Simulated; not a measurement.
# AlO (quartet): correlated methods under varied settings

What do other methods and options give for AlO (quartet) at this geometry, and how long do they take?

Program: an electronic-structure code, Gaussian basis. Level of theory: the settings change from run to run. These are calculated values, not measurements.

18 further runs of the same task are left out: 5 for a known fault of the program, 5 that didn't finish, 8 set aside as unsound or not needed.

## Step 1: The geometry

The geometry is a PBE0/def2-TZVP stationary point (not a proven minimum) of the parent state, kept for this charge and spin.

2 atoms, charge 0, spin multiplicity 4.

Atoms are counted from 1 here; the program's logs count them from 0.

Bond lengths: Al1–O2 1.620 Å.

## Step 2: NEVPT4(SD)(9,7)/def2-SVP

The input, in.yaml:

```yaml
crystal:
  periodic: [false, false, false]
  atoms:
    - {symbol: Al, position_ang: [0.000000, 0.000000, 0.000000]}
    - {symbol: O, position_ang: [0.000000, 0.000000, 1.620001]}
basis:
  gaussian: {orbitals: def2-SVP}
magnetization: {spin_polarized: false, initial_magnetization: 3}
correlation: {method: fic_nevpt4_sd, electrons: outside_noble_gas, active_space: {window: {electrons: 9, orbitals: 7}}}
```

Run with:

```
> dft run in.yaml --threads 1 --pin off --events-out ev --progress --plain --max-ram 2393MiB
```

Log:

```text
Functional definition: HF
  name "HF"
  cite "Fock, Z. Phys. 61, 126 (1930) doi:10.1007/BF01340294"
  parent pbe
  exchange = exact_x
  correlation = 0
286 factors; integrals over basis functions are off by at most 5.2e-4 eV
mean field evaluation 1: about -8611.6035 eV, gradient 1.3e1 eV
mean field evaluation 2: about -8611.6296 eV, gradient 1.3e1 eV
mean field evaluation 4: about -8612.5669 eV, gradient 2.6e0 eV
mean field evaluation 8: about -8612.6064 eV, gradient 1.4e-1 eV
mean field evaluation 16: about -8612.6536 eV, gradient 4.1e-1 eV
mean field evaluation 32: about -8612.5802 eV, gradient 1.7e-2 eV
mean field evaluation 64: about -8612.6065 eV, gradient 2.1e-6 eV
mean field evaluation 96: about -8612.6065 eV, gradient 1.1e-6 eV
mean field evaluation 128: about -8612.6320 eV, gradient 1.9e0 eV
mean field evaluation 160: about -8608.8660 eV, gradient 3.2e-1 eV
mean field evaluation 192: about -8611.5316 eV, gradient 9.3e-1 eV
mean field evaluation 224: about -8612.8887 eV, gradient 2.9e-6 eV
mean field -8612.88869149 eV, -316.5178213867 hartree, gradient 2.6e-6 eV, S^2 3.750000; 17 other end points of the search recorded, 0 dependent functions left out
reference -8612.88869149 eV, -316.5178213867 hartree; 12, 9 occupied and 20, 23 virtual orbitals, 286 factors
state -8613.36854072 eV, -316.5354555205 hartree
state -8613.36854072 eV, -316.5354555205 hartree; corrected -8617.74691636 eV, -316.6963578576 hartree
Total energy: -8617.74691636 eV, -316.6963578576 hartree
```

It took 2.3 s on 1 thread of Arm Neoverse V1, shared host.

From the report: 245 determinants; active occupations 2.00, 2.00, 1.98, 1.00, 1.00, 1.00, 0.02.

## Step 3: HF/aug-cc-pVDZ

The input, in.yaml:

```yaml
crystal:
  periodic: [false, false, false]
  atoms:
    - {symbol: Al, position_ang: [0.000000, 0.000000, 0.000000]}
    - {symbol: O, position_ang: [0.000000, 0.000000, 1.620001]}
basis:
  gaussian: {orbitals: aug-cc-pVDZ}
magnetization: {spin_polarized: false, initial_magnetization: 3}
hamiltonian: {xc: hf}
output: {orbitals: {seedname: orbitals}}
```

Launched as before.

Log:

```text
Functional definition: HF
  name "HF"
  cite "Fock, Z. Phys. 61, 126 (1930) doi:10.1007/BF01340294"
  parent pbe
  exchange = exact_x
  correlation = 0
492 factors; integrals over basis functions are off by at most 6.9e-4 eV
mean field evaluation 1: about -8615.2252 eV, gradient 1.5e1 eV
mean field evaluation 2: about -8615.2262 eV, gradient 1.5e1 eV
mean field evaluation 4: about -8616.9444 eV, gradient 3.2e0 eV
mean field evaluation 8: about -8617.0187 eV, gradient 2.2e-3 eV
mean field evaluation 16: about -8617.2124 eV, gradient 7.6e-1 eV
mean field evaluation 32: about -8617.0187 eV, gradient 3.5e-6 eV
mean field evaluation 64: about -8615.7188 eV, gradient 1.3e0 eV
mean field evaluation 96: about -8612.7768 eV, gradient 3.9e0 eV
mean field evaluation 128: about -8617.2611 eV, gradient 3.3e-3 eV
mean field -8617.26114117 eV, -316.6785059487 hartree, gradient 1.6e-5 eV, S^2 3.750000; 3 other end points of the search recorded, 0 dependent functions left out
reference -8617.26114117 eV, -316.6785059487 hartree; 12, 9 occupied and 38, 41 virtual orbitals, 492 factors
Total energy: -8617.26114117 eV, -316.6785059487 hartree
```

It took 0.81 s on 1 thread of Arm Neoverse V1, shared host.

## Step 4: BCCD/6-31G

The input, in.yaml:

```yaml
crystal:
  periodic: [false, false, false]
  atoms:
    - {symbol: Al, position_ang: [0.000000, 0.000000, 0.000000]}
    - {symbol: O, position_ang: [0.000000, 0.000000, 1.620001]}
basis:
  gaussian: {orbitals: 6-31G}
magnetization: {spin_polarized: true, initial_magnetization: 3}
hamiltonian: {xc: {name: B3LYP}}
correlation: {method: bccd, electrons: valence}
output: {forces: true}
```

Launched as before.

Log, shortened:

```text
Functional definition: B3LYP
  name "B3LYP"
  cite "Stephens, Devlin, Chabalowski & Frisch, J. Phys. Chem. 98, 11623 (1994) doi:10.1021/j100096a001"
  cite "Becke, Phys. Rev. A 38, 3098 (1988) doi:10.1103/PhysRevA.38.3098"
  cite "Lee, Yang & Parr, Phys. Rev. B 37, 785 (1988) doi:10.1103/PhysRevB.37.785"
  cite "Vosko, Wilk & Nusair, Can. J. Phys. 58, 1200 (1980) doi:10.1139/p80-159"
[...]
214 factors; integrals over basis functions are off by at most 1.3e-4 eV
[...]
mean field -8637.73629566 eV, -317.4309539977 hartree, gradient 2.2e-6 eV, S^2 3.751957; 6 other end points of the search recorded, 0 dependent functions left out
6 core orbitals not correlated: weight in the atoms' cores, before any rotation towards them, 1.000 or more for the frozen orbitals, at most 0.000 for the correlated occupied ones
reference -8614.96053590 eV, -316.5939602645 hartree; 6, 3 occupied and 10, 13 virtual orbitals, 214 factors
second order -2.88063053 eV of doubles, -0.21245297 eV of singles
cycle   1  -2.96374980 eV  change    1.2e-1 eV  update   7.8e-2
[...]
cycle  23  -3.17407172 eV  change    3.0e-7 eV  update   2.8e-7
[...]
Total energy: -8618.13460762 eV, -316.7106052487 hartree
Atom 0 at     0.000000     0.000000     0.000000 Å, force    -0.000000     0.000000    -7.952744 eV/Å
Atom 1 at     0.000000     0.000000     1.620001 Å, force     0.000000    -0.000000     7.952744 eV/Å
Dipole moment:    -0.000000    -0.000000    -0.494313 e Å
```

Run time: 3 s. Hardware: 1 thread of Arm Neoverse V1, shared host.

From the report: ⟨S²⟩ of the determinant 3.752 (pure quartet: 3.75); correlation -3.1741 eV; largest double amplitude 0.15.

## Step 5: CCSDT(Q) on ROHF/6-31G*

The input, in.yaml:

```yaml
crystal:
  periodic: [false, false, false]
  atoms:
    - {symbol: Al, position_ang: [0.000000, 0.000000, 0.000000]}
    - {symbol: O, position_ang: [0.000000, 0.000000, 1.620001]}
basis:
  gaussian: {orbitals: "6-31G*"}
magnetization: {spin_polarized: false, initial_magnetization: 3}
correlation: {method: ccsdt_q, electrons: valence}
```

Same command.

Log, shortened:

```text
Functional definition: HF
  name "HF"
  cite "Fock, Z. Phys. 61, 126 (1930) doi:10.1007/BF01340294"
  parent pbe
[...]
512 factors; integrals over basis functions are off by at most 1.6e-7 eV
[...]
mean field -8616.41257819 eV, -316.6473218342 hartree, gradient 5.7e-7 eV, S^2 3.750000; 16 other end points of the search recorded, 0 dependent functions left out
[...]
determinant -8616.41257819 eV, -316.6473218342 hartree, with singles and doubles -8621.15709847 eV, -316.8216797387 hartree
determinant -8616.12835398 eV, -316.6368767873 hartree, with singles and doubles -8620.84109940 eV, -316.8100669871 hartree
determinant -8614.86339227 eV, -316.5903903018 hartree, with singles and doubles -8619.58521317 eV, -316.7639140195 hartree
determinant -8613.33074271 eV, -316.5340664694 hartree, with singles and doubles -8618.34820473 eV, -316.7184547974 hartree
determinant -8612.48778474 eV, -316.5030883352 hartree, with singles and doubles -8617.04975467 eV, -316.6707376381 hartree
determinant -8616.41257819 eV, -316.6473218342 hartree, with singles and doubles -8621.16558354 eV, -316.8219915593 hartree
determinant -8616.12835398 eV, -316.6368767873 hartree, with singles and doubles -8620.84491667 eV, -316.8102072690 hartree
6 core orbitals not correlated: weight in the atoms' cores, before any rotation towards them, 1.000 or more for the frozen orbitals, at most 0.000 for the correlated occupied ones
reference -8616.41257819 eV, -316.6473218342 hartree; 6, 3 occupied and 22, 25 virtual orbitals, 512 factors
second order -4.24324734 eV of doubles, -0.07739072 eV of singles
cycle   1  -4.56197291 eV  change   -2.4e-1 eV  update   6.6e-2
[...]
cycle  33  -5.00669048 eV  change    3.6e-7 eV  update   1.7e-7
perturbative correction -0.05127541 eV, -0.0018843364 hartree
WARN: these amplitudes may be one of several solutions (largest doubles amplitude 0.64, level shift 0.00 eV)
Total energy: -8621.47054408 eV, -316.8331986522 hartree
```

It took 11 s on 1 thread of Arm Neoverse V1, shared host.

From the report: correlation -5.0580 eV; T1 0.028; largest double amplitude 0.64. The report flags that the cluster equations may have other roots.

## Step 6: CCSDT on ROHF/6-31G*

in.yaml: that of step 5 with these lines changed.

```diff
@@ -8,2 +8,3 @@
 magnetization: {spin_polarized: false, initial_magnetization: 3}
-correlation: {method: ccsdt_q, electrons: valence}
+correlation: {method: ccsdt, electrons: valence, diis_vectors: 4}
+output: {forces: true}
```

Same command.

Log, shortened:

```text
Functional definition: HF
  name "HF"
  cite "Fock, Z. Phys. 61, 126 (1930) doi:10.1007/BF01340294"
  parent pbe
[...]
512 factors; integrals over basis functions are off by at most 1.6e-7 eV
[...]
mean field -8616.41257819 eV, -316.6473218342 hartree, gradient 5.7e-7 eV, S^2 3.750000; 16 other end points of the search recorded, 0 dependent functions left out
[...]
determinant -8616.41257819 eV, -316.6473218342 hartree, with singles and doubles -8621.15709847 eV, -316.8216797387 hartree
determinant -8616.12835398 eV, -316.6368767873 hartree, with singles and doubles -8620.84109940 eV, -316.8100669871 hartree
determinant -8614.86339227 eV, -316.5903903018 hartree, with singles and doubles -8619.58521317 eV, -316.7639140195 hartree
determinant -8613.33074271 eV, -316.5340664694 hartree, with singles and doubles -8618.34820473 eV, -316.7184547974 hartree
[...]
determinant -8616.12835398 eV, -316.6368767873 hartree, with singles and doubles -8620.84491667 eV, -316.8102072690 hartree
6 core orbitals not correlated: weight in the atoms' cores, before any rotation towards them, 1.000 or more for the frozen orbitals, at most 0.000 for the correlated occupied ones
reference -8616.41257819 eV, -316.6473218342 hartree; 6, 3 occupied and 22, 25 virtual orbitals, 512 factors
second order -4.24324734 eV of doubles, -0.07739072 eV of singles
cycle   1  -4.56197291 eV  change   -2.4e-1 eV  update   6.6e-2
[...]
cycle  56  -5.00669118 eV  change    3.7e-7 eV  update   1.0e-7
WARN: these amplitudes may be one of several solutions (largest doubles amplitude 0.64, level shift 0.00 eV)
[...]
Total energy: -8621.41926937 eV, -316.8313143414 hartree
Atom 0 at     0.000000     0.000000     0.000000 Å, force     0.000000    -0.000000    -5.799103 eV/Å
Atom 1 at     0.000000     0.000000     1.620001 Å, force    -0.000000     0.000000     5.799103 eV/Å
Dipole moment:    -0.000000     0.000000    -0.334324 e Å
```

Wall time 49 s (1 thread of Arm Neoverse V1, shared host); peak memory 0.32 GiB.

From the report: correlation -5.0067 eV; T1 0.028; largest double amplitude 0.64. The report flags that the cluster equations may have other roots.

## Step 7: All runs side by side

Where basis and cores are those of an earlier FCI/6-31G run (-8618.4799 eV), and the state is the same kind, the miss against it is given. † marks a result that the program doubts.

```csv
level,correlated,functions,energy (eV),from FCI (meV),time
"NEVPT4(SD)(9,7)/def2-SVP",outside noble gas,32,-8617.7469,,2.3 s
HF/aug-cc-pVDZ,,50,-8617.2611,,0.81 s
BCCD/6-31G (on B3LYP orbitals),valence,22,-8618.1346,345.3,3 s
CCSDT(Q) on ROHF/6-31G* †,valence,34,-8621.4705,,11 s
CCSDT on ROHF/6-31G* †,valence,34,-8621.4193,,49 s
```

## Step 8: Results

```
quantity                         value
    runs                             5
quickest        HF/aug-cc-pVDZ, 0.81 s
 slowest  CCSDT on ROHF/6-31G* †, 49 s
```

**Reading.** Total energies in different bases, with other cores or another treatment of relativity can't be set against each other. CCSDT on ROHF/6-31G* † took 61 times as long as HF/aug-cc-pVDZ; the jobs differ in more than the method. Cores frozen from Kohn-Sham orbitals shift the total energy.
